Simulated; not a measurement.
# BSiH (singlet): one geometry, many settings at scale of all distances = 1.772, part 2 of 2

Gaussian basis; the settings change from run to run. Earlier steps stand in the parts before.

### Step 6. CCSDT(Q) on UHF/6-31G

in.yaml reads:

```yaml
crystal:
  periodic: [false, false, false]
  atoms:
    - {symbol: Si, position_ang: [0.000000, 0.000000, 2.939312]}
    - {symbol: B, position_ang: [0.000000, 0.000000, -0.418890]}
    - {symbol: H, position_ang: [0.000000, 0.000000, -2.520422]}
basis:
  gaussian: {orbitals: 6-31G}
magnetization: {spin_polarized: true, initial_magnetization: 0}
correlation: {method: ccsdt_q, electrons: outside_noble_gas}
accuracy: high
output: {forces: true}
```

Launch:

```sh
> dft run in.yaml --threads 1 --pin off --events-out ev --progress --plain --max-ram 2393MiB
```

The log of the run:

```text
Functional definition: HF
  name "HF"
  cite "Fock, Z. Phys. 61, 126 (1930) doi:10.1007/BF01340294"
  parent pbe
  exchange = exact_x
  correlation = 0
500 factors; integrals over basis functions are off by at most 4.0e-9 eV
mean field evaluation 1: about -8537.5238 eV, gradient 8.3e0 eV
mean field evaluation 2: about -8537.5245 eV, gradient 8.3e0 eV
mean field evaluation 4: about -8538.8657 eV, gradient 8.9e-1 eV
mean field evaluation 8: about -8538.8909 eV, gradient 2.5e-3 eV
mean field evaluation 16: about -8539.0604 eV, gradient 1.1e0 eV
mean field evaluation 32: about -8540.3269 eV, gradient 2.1e-8 eV
mean field evaluation 64: about -8540.2708 eV, gradient 1.6e-1 eV
mean field evaluation 96: about -8540.3756 eV, gradient 2.3e-2 eV
mean field evaluation 128: about -8540.0918 eV, gradient 2.0e-8 eV
mean field evaluation 160: about -8540.3797 eV, gradient 2.4e-2 eV
mean field evaluation 192: about -8540.3502 eV, gradient 3.2e-1 eV
mean field evaluation 224: about -8540.3446 eV, gradient 1.0e-1 eV
mean field evaluation 256: about -8540.3196 eV, gradient 4.2e-1 eV
mean field evaluation 288: about -8540.1694 eV, gradient 2.5e0 eV
mean field evaluation 320: about -8540.0934 eV, gradient 6.3e-2 eV
mean field evaluation 352: about -8536.4724 eV, gradient 1.3e1 eV
mean field evaluation 384: about -8539.5596 eV, gradient 1.4e-4 eV
mean field evaluation 416: about -8540.3747 eV, gradient 2.3e-3 eV
mean field evaluation 448: about -8538.8909 eV, gradient 5.3e-2 eV
mean field evaluation 480: about -8540.3747 eV, gradient 2.9e-4 eV
mean field evaluation 512: about -8539.6297 eV, gradient 1.2e0 eV
mean field evaluation 544: about -8539.7752 eV, gradient 1.2e-2 eV
mean field evaluation 576: about -8539.6083 eV, gradient 7.9e-2 eV
mean field evaluation 608: about -8539.7398 eV, gradient 3.8e-3 eV
mean field evaluation 640: about -8539.4320 eV, gradient 3.2e-1 eV
mean field evaluation 672: about -8539.7752 eV, gradient 9.0e-4 eV
mean field evaluation 704: about -8539.3637 eV, gradient 2.4e-2 eV
mean field evaluation 736: about -8538.4443 eV, gradient 3.1e0 eV
mean field evaluation 768: about -8538.4509 eV, gradient 1.0e0 eV
mean field evaluation 800: about -8538.5337 eV, gradient 5.6e-2 eV
mean field evaluation 832: about -8538.5338 eV, gradient 1.9e-3 eV
mean field evaluation 864: about -8536.6051 eV, gradient 4.2e0 eV
mean field evaluation 896: about -8539.7919 eV, gradient 2.6e0 eV
mean field evaluation 928: about -8539.3638 eV, gradient 4.2e-4 eV
mean field evaluation 960: about -8539.5644 eV, gradient 4.0e-1 eV
mean field evaluation 992: about -8539.4348 eV, gradient 3.1e-2 eV
mean field evaluation 1024: about -8539.5757 eV, gradient 9.4e-1 eV
mean field evaluation 1056: about -8540.3747 eV, gradient 5.7e-3 eV
mean field evaluation 1088: about -8540.3416 eV, gradient 2.3e-2 eV
mean field evaluation 1120: about -8539.7115 eV, gradient 1.3e0 eV
mean field evaluation 1152: about -8538.5909 eV, gradient 2.5e-3 eV
mean field evaluation 1184: about -8539.5143 eV, gradient 2.0e0 eV
mean field evaluation 1216: about -8540.2614 eV, gradient 2.2e-1 eV
mean field evaluation 1248: about -8540.3416 eV, gradient 4.2e-4 eV
mean field evaluation 1280: about -8539.3638 eV, gradient 2.2e-2 eV
mean field evaluation 1312: about -8538.2347 eV, gradient 1.0e-1 eV
mean field evaluation 1344: about -8538.2062 eV, gradient 6.9e-3 eV
mean field evaluation 1376: about -8540.2660 eV, gradient 1.8e0 eV
mean field evaluation 1408: about -8539.4349 eV, gradient 6.5e-3 eV
mean field evaluation 1440: about -8538.4768 eV, gradient 3.9e-3 eV
mean field evaluation 1472: about -8539.8854 eV, gradient 1.3e0 eV
mean field evaluation 1504: about -8538.8431 eV, gradient 1.4e0 eV
mean field evaluation 1536: about -8540.0969 eV, gradient 2.2e0 eV
mean field evaluation 1568: about -8540.3416 eV, gradient 2.6e-3 eV
mean field evaluation 1600: about -8539.7293 eV, gradient 3.8e-4 eV
mean field evaluation 1632: about -8540.3261 eV, gradient 6.2e-2 eV
mean field evaluation 1664: about -8539.6111 eV, gradient 2.2e-2 eV
mean field evaluation 1696: about -8539.5882 eV, gradient 2.2e0 eV
mean field evaluation 1728: about -8540.3397 eV, gradient 3.9e-1 eV
mean field evaluation 1760: about -8538.8733 eV, gradient 1.6e0 eV
mean field evaluation 1792: about -8539.4349 eV, gradient 1.3e-2 eV
mean field evaluation 1824: about -8539.3630 eV, gradient 1.2e-1 eV
mean field evaluation 1856: about -8539.5748 eV, gradient 7.8e-4 eV
mean field evaluation 1888: about -8538.5909 eV, gradient 1.2e-3 eV
mean field evaluation 1920: about -8538.4765 eV, gradient 9.4e-2 eV
mean field evaluation 1952: about -8538.4768 eV, gradient 9.5e-3 eV
mean field evaluation 1984: about -8536.9019 eV, gradient 3.9e0 eV
mean field evaluation 2016: about -8540.3269 eV, gradient 1.0e-2 eV
mean field evaluation 2048: about -8538.5138 eV, gradient 2.8e0 eV
mean field evaluation 2080: about -8540.2551 eV, gradient 2.8e-1 eV
mean field evaluation 2112: about -8539.7288 eV, gradient 1.4e-1 eV
mean field evaluation 2144: about -8539.7293 eV, gradient 3.1e-3 eV
mean field evaluation 2176: about -8539.2844 eV, gradient 1.4e-1 eV
mean field evaluation 2208: about -8539.2853 eV, gradient 2.9e-3 eV
mean field evaluation 2240: about -8539.6208 eV, gradient 1.6e0 eV
mean field evaluation 2272: about -8539.7398 eV, gradient 5.4e-4 eV
mean field evaluation 2304: about -8538.3970 eV, gradient 5.2e-4 eV
mean field -8540.37470035 eV, -313.8529813639 hartree, gradient 2.1e-8 eV, S^2 2.060283; 42 other end points of the search recorded, 0 dependent functions left out
determinant -8540.37470035 eV, -313.8529813639 hartree, with singles and doubles -8542.29943263 eV, -313.9237139708 hartree
determinant -8540.34162825 eV, -313.8517659865 hartree, with singles and doubles -8542.25668936 eV, -313.9221431844 hartree
determinant -8540.32692083 eV, -313.8512254989 hartree, with singles and doubles -8543.28306636 eV, -313.9598618433 hartree
determinant -8540.26266268 eV, -313.8488640557 hartree, with singles and doubles -8542.13139970 eV, -313.9175388744 hartree
determinant -8540.09183767 eV, -313.8425863522 hartree, with singles and doubles -8542.90591651 eV, -313.9460018423 hartree
determinant -8539.93214385 eV, -313.8367177125 hartree, with singles and doubles -8543.21912580 eV, -313.9575120712 hartree
determinant -8539.77522865 eV, -313.8309511853 hartree, with singles and doubles -8541.93839337 eV, -313.9104460224 hartree
determinant -8539.73977178 eV, -313.8296481694 hartree, with singles and doubles -8541.87215754 eV, -313.9080119008 hartree
determinant -8539.72932540 eV, -313.8292642718 hartree, with singles and doubles -8542.82949189 eV, -313.9431932892 hartree
determinant -8539.61115170 eV, -313.8249214686 hartree, with singles and doubles -8541.63982596 eV, -313.8994738727 hartree
determinant -8539.57475712 eV, -313.8235839925 hartree, with singles and doubles -8541.58828483 eV, -313.8975797710 hartree
determinant -8539.55955513 eV, -313.8230253296 hartree, with singles and doubles -8542.89298148 eV, -313.9455264884 hartree
determinant -8539.43491545 eV, -313.8184449059 hartree, with singles and doubles -8541.54224142 eV, -313.8958877070 hartree
determinant -8539.42560210 eV, -313.8181026465 hartree, with singles and doubles -8541.38190284 eV, -313.8899953727 hartree
determinant -8539.36380371 eV, -313.8158315978 hartree, with singles and doubles -8541.42083712 eV, -313.8914261811 hartree
determinant -8539.28529901 eV, -313.8129466032 hartree, with singles and doubles -8542.43232941 eV, -313.9285978373 hartree
determinant -8539.14789638 eV, -313.8078971497 hartree, with singles and doubles -8542.39051630 eV, -313.9270612338 hartree
determinant -8538.89092575 eV, -313.7984536530 hartree, with singles and doubles -8542.41795779 eV, -313.9280696901 hartree
determinant -8538.67972055 eV, -313.7906920051 hartree, with singles and doubles -8542.36530793 eV, -313.9261348434 hartree
determinant -8538.61395424 eV, -313.7882751378 hartree, with singles and doubles -8541.87637852 eV, -313.9081670190 hartree
determinant -8538.59091458 eV, -313.7874284459 hartree, with singles and doubles -8540.84150317 eV, -313.8701360513 hartree
determinant -8538.53378251 eV, -313.7853288811 hartree, with singles and doubles -8540.82745244 eV, -313.8696196964 hartree
determinant -8538.47679892 eV, -313.7832347728 hartree, with singles and doubles -8540.70529469 eV, -313.8651304821 hartree
determinant -8538.39700662 eV, -313.7803024600 hartree, with singles and doubles -8541.94953017 eV, -313.9108552923 hartree
determinant -8538.23487931 eV, -313.7743443913 hartree, with singles and doubles -8541.75834757 eV, -313.9038294615 hartree
determinant -8538.20620576 eV, -313.7732906576 hartree, with singles and doubles -8541.29085859 eV, -313.8866495585 hartree
determinant -8540.37470035 eV, -313.8529813639 hartree, with singles and doubles -8542.36801275 eV, -313.9262342437 hartree
determinant -8540.34162825 eV, -313.8517659865 hartree, with singles and doubles -8542.29900624 eV, -313.9236983010 hartree
determinant -8540.32692083 eV, -313.8512254989 hartree, with singles and doubles -8543.43209954 eV, -313.9653387117 hartree
determinant -8540.26266268 eV, -313.8488640557 hartree, with singles and doubles -8542.14617884 eV, -313.9180819979 hartree
determinant -8540.09183767 eV, -313.8425863522 hartree, with singles and doubles -8542.98704510 eV, -313.9489832630 hartree
determinant -8539.93214385 eV, -313.8367177125 hartree, with singles and doubles -8543.44302745 eV, -313.9657403052 hartree
determinant -8539.77522865 eV, -313.8309511853 hartree, with singles and doubles -8542.17969104 eV, -313.9193135483 hartree
determinant -8539.73977178 eV, -313.8296481694 hartree, with singles and doubles -8542.03587673 eV, -313.9140284699 hartree
determinant -8539.72932540 eV, -313.8292642718 hartree, with singles and doubles -8543.11334438 eV, -313.9536246757 hartree
determinant -8539.61115170 eV, -313.8249214686 hartree, with singles and doubles -8541.85512974 eV, -313.9073861407 hartree
determinant -8539.57475712 eV, -313.8235839925 hartree, with singles and doubles -8541.83371081 eV, -313.9065990095 hartree
determinant -8539.55955513 eV, -313.8230253296 hartree, with singles and doubles -8543.05765247 eV, -313.9515780357 hartree
determinant -8539.43491545 eV, -313.8184449059 hartree, with no singles and doubles
determinant -8539.42560210 eV, -313.8181026465 hartree, with singles and doubles -8541.45629660 eV, -313.8927292929 hartree
determinant -8539.36380371 eV, -313.8158315978 hartree, with singles and doubles -8541.87428494 eV, -313.9080900812 hartree
determinant -8539.28529901 eV, -313.8129466032 hartree, with singles and doubles -8542.45266758 eV, -313.9293452511 hartree
determinant -8539.14789638 eV, -313.8078971497 hartree, with singles and doubles -8543.15480146 eV, -313.9551481952 hartree
determinant -8538.89092575 eV, -313.7984536530 hartree, with singles and doubles -8542.45598899 eV, -313.9294673106 hartree
determinant -8538.67972055 eV, -313.7906920051 hartree, with singles and doubles -8542.97543398 eV, -313.9485565621 hartree
determinant -8538.61395424 eV, -313.7882751378 hartree, with singles and doubles -8542.12721799 eV, -313.9173851995 hartree
determinant -8538.59091458 eV, -313.7874284459 hartree, with singles and doubles -8540.84174186 eV, -313.8701448229 hartree
determinant -8538.53378251 eV, -313.7853288811 hartree, with singles and doubles -8540.89186739 eV, -313.8719869021 hartree
determinant -8538.47679892 eV, -313.7832347728 hartree, with no singles and doubles
determinant -8538.39700662 eV, -313.7803024600 hartree, with singles and doubles -8541.98783587 eV, -313.9122630010 hartree
determinant -8538.23487931 eV, -313.7743443913 hartree, with singles and doubles -8541.88577622 eV, -313.9085123779 hartree
determinant -8538.20620576 eV, -313.7732906576 hartree, with no singles and doubles
6 core orbitals not correlated: weight in the atoms' cores, before any rotation towards them, 1.000 or more for the frozen orbitals, at most 0.000 for the correlated occupied ones
reference -8539.93214385 eV, -313.8367177125 hartree; 4, 4 occupied and 14, 14 virtual orbitals, 500 factors
second order -1.86862840 eV of doubles, -0.00000000 eV of singles
cycle   1  -2.54348272 eV  change   -6.7e-1 eV  update   1.1e-1
cycle   2  -3.19219299 eV  change   -6.5e-1 eV  update   6.5e-2
cycle   3  -3.25022491 eV  change   -5.8e-2 eV  update   3.4e-2
cycle   4  -3.28443609 eV  change   -3.4e-2 eV  update   3.0e-2
cycle   5  -3.33119627 eV  change   -4.7e-2 eV  update   2.9e-2
cycle   6  -3.42946322 eV  change   -9.8e-2 eV  update   2.7e-2
cycle   7  -3.56471731 eV  change   -1.4e-1 eV  update   2.3e-2
cycle   8  -3.61665619 eV  change   -5.2e-2 eV  update   1.6e-2
cycle   9  -3.66799004 eV  change   -5.1e-2 eV  update   1.2e-2
cycle  10  -3.68225536 eV  change   -1.4e-2 eV  update   9.3e-3
cycle  11  -3.69130480 eV  change   -9.0e-3 eV  update   7.3e-3
cycle  12  -3.69143618 eV  change   -1.3e-4 eV  update   6.2e-3
cycle  13  -3.70221059 eV  change   -1.1e-2 eV  update   4.6e-3
cycle  14  -3.70793620 eV  change   -5.7e-3 eV  update   2.7e-3
cycle  15  -3.70627807 eV  change    1.7e-3 eV  update   2.4e-3
cycle  16  -3.70677094 eV  change   -4.9e-4 eV  update   2.3e-3
cycle  17  -3.70668253 eV  change    8.8e-5 eV  update   7.6e-4
cycle  18  -3.70663987 eV  change    4.3e-5 eV  update   5.2e-4
cycle  19  -3.70704780 eV  change   -4.1e-4 eV  update   4.9e-4
cycle  20  -3.70715117 eV  change   -1.0e-4 eV  update   2.2e-4
cycle  21  -3.70714768 eV  change    3.5e-6 eV  update   1.7e-4
cycle  22  -3.70716702 eV  change   -1.9e-5 eV  update   1.5e-4
cycle  23  -3.70721569 eV  change   -4.9e-5 eV  update   6.6e-5
cycle  24  -3.70729920 eV  change   -8.4e-5 eV  update   5.4e-5
cycle  25  -3.70737869 eV  change   -7.9e-5 eV  update   3.1e-5
cycle  26  -3.70740456 eV  change   -2.6e-5 eV  update   2.5e-5
cycle  27  -3.70740267 eV  change    1.9e-6 eV  update   2.1e-5
cycle  28  -3.70738560 eV  change    1.7e-5 eV  update   1.2e-5
cycle  29  -3.70737281 eV  change    1.3e-5 eV  update   8.3e-6
cycle  30  -3.70736475 eV  change    8.1e-6 eV  update   6.2e-6
cycle  31  -3.70735941 eV  change    5.3e-6 eV  update   4.6e-6
cycle  32  -3.70735695 eV  change    2.5e-6 eV  update   3.5e-6
cycle  33  -3.70735427 eV  change    2.7e-6 eV  update   2.9e-6
cycle  34  -3.70734968 eV  change    4.6e-6 eV  update   2.4e-6
cycle  35  -3.70734783 eV  change    1.9e-6 eV  update   1.8e-6
cycle  36  -3.70734701 eV  change    8.2e-7 eV  update   1.0e-6
cycle  37  -3.70734703 eV  change   -2.1e-8 eV  update   1.2e-6
cycle  38  -3.70734725 eV  change   -2.2e-7 eV  update   5.4e-7
cycle  39  -3.70734775 eV  change   -5.0e-7 eV  update   4.4e-7
cycle  40  -3.70734817 eV  change   -4.2e-7 eV  update   3.0e-7
cycle  41  -3.70734834 eV  change   -1.6e-7 eV  update   2.4e-7
cycle  42  -3.70734834 eV  change   -2.5e-9 eV  update   1.2e-7
cycle  43  -3.70734824 eV  change    1.0e-7 eV  update   7.8e-8
cycle  44  -3.70734823 eV  change    6.4e-9 eV  update   5.8e-8
cycle  45  -3.70734821 eV  change    2.2e-8 eV  update   4.9e-8
cycle  46  -3.70734813 eV  change    7.6e-8 eV  update   4.2e-8
cycle  47  -3.70734807 eV  change    5.8e-8 eV  update   2.7e-8
cycle  48  -3.70734804 eV  change    3.3e-8 eV  update   2.2e-8
cycle  49  -3.70734801 eV  change    3.4e-8 eV  update   1.9e-8
cycle  50  -3.70734800 eV  change    6.7e-9 eV  update   1.4e-8
cycle  51  -3.70734799 eV  change    6.4e-9 eV  update   1.1e-8
cycle  52  -3.70734799 eV  change    2.5e-9 eV  update   1.1e-8
cycle  53  -3.70734799 eV  change    3.5e-9 eV  update   5.9e-9
cycle  54  -3.70734799 eV  change    2.5e-9 eV  update   2.2e-9
cycle  55  -3.70734798 eV  change    1.4e-9 eV  update   1.6e-9
cycle  56  -3.70734798 eV  change   2.3e-10 eV  update   1.3e-9
cycle  57  -3.70734798 eV  change   1.5e-10 eV  update  9.0e-10
cycle  58  -3.70734798 eV  change  -1.2e-10 eV  update  6.6e-10
cycle  59  -3.70734798 eV  change  -6.6e-11 eV  update  5.7e-10
cycle  60  -3.70734798 eV  change  -6.3e-11 eV  update  3.9e-10
cycle  61  -3.70734798 eV  change   2.8e-11 eV  update  3.7e-10
cycle  62  -3.70734798 eV  change   1.6e-10 eV  update  2.5e-10
cycle  63  -3.70734798 eV  change   2.9e-10 eV  update  2.0e-10
cycle  64  -3.70734798 eV  change   1.8e-10 eV  update  1.5e-10
cycle  65  -3.70734798 eV  change   1.4e-10 eV  update  1.1e-10
perturbative correction -0.01152717 eV, -0.0004236156 hartree
WARN: the results are in doubt because among natural orbitals full CI differs from the method by +1.061 eV
the calculation of the forces begins
Total energy: -8543.65101900 eV, -313.9733838536 hartree
Atom 0 at     0.000000     0.000000     2.939312 Å, force     0.000000    -0.000000    -0.482360 eV/Å
Atom 1 at     0.000000     0.000000    -0.418890 Å, force    -0.000000     0.000000    -1.541562 eV/Å
Atom 2 at     0.000000     0.000000    -2.520422 Å, force     0.000000    -0.000000     2.023922 eV/Å
Dipole moment:     0.000000    -0.000000    -0.042488 e Å
In doubt: among natural orbitals full CI differs from the method by +1.061 eV
```

Wall time 79 s (1 thread of Intel Xeon at 2.50GHz, shared host).

From the report: ⟨S²⟩ of the determinant 1.000 (pure singlet: 0.00); correlation -3.7189 eV; T1 0.029; largest double amplitude 0.56. The determinant is far from a pure spin state, so its energy mixes those of several spin states (harmless only where they are near-degenerate, as at dissociation). The program marks this result as in doubt; its last lines say why.

### Step 7. All runs side by side

Where basis and cores are those of an earlier FCI/6-31G run (-8542.7681 eV), and the state is the same kind, the miss against it is given. † marks a result that the program doubts.

```tsv
level	correlated	functions	energy (eV)	from FCI (meV)	time
MP2 on UHF/cc-pVDZ	outside noble gas	37	-8543.7583		11 s
CASSCF(4,5)/def2-SVP		37	-8538.1012		9 s
HF/6-31G		24	-8540.3746	2393.5	4 s
CCSD(T) on UHF/def2-SVP †	outside noble gas	37	-8542.2673		50 s
CCSDT(Q) on UHF/6-31G †	outside noble gas	24	-8543.6510	-882.9	79 s
```

### Step 8. What came out

This closing draws on all 2 parts.

| quantity | value |
| --- | --- |
| runs | 5 |
| quickest | HF/6-31G, 4 s |
| slowest | CCSDT(Q) on UHF/6-31G †, 79 s |

**Reading.** Total energies in different bases, with other cores or another treatment of relativity can't be set against each other. CCSDT(Q) on UHF/6-31G † took 19 times as long as HF/6-31G; the jobs differ in more than the method. Hartree-Fock, CASSCF and CASCI lack dynamic correlation by design.
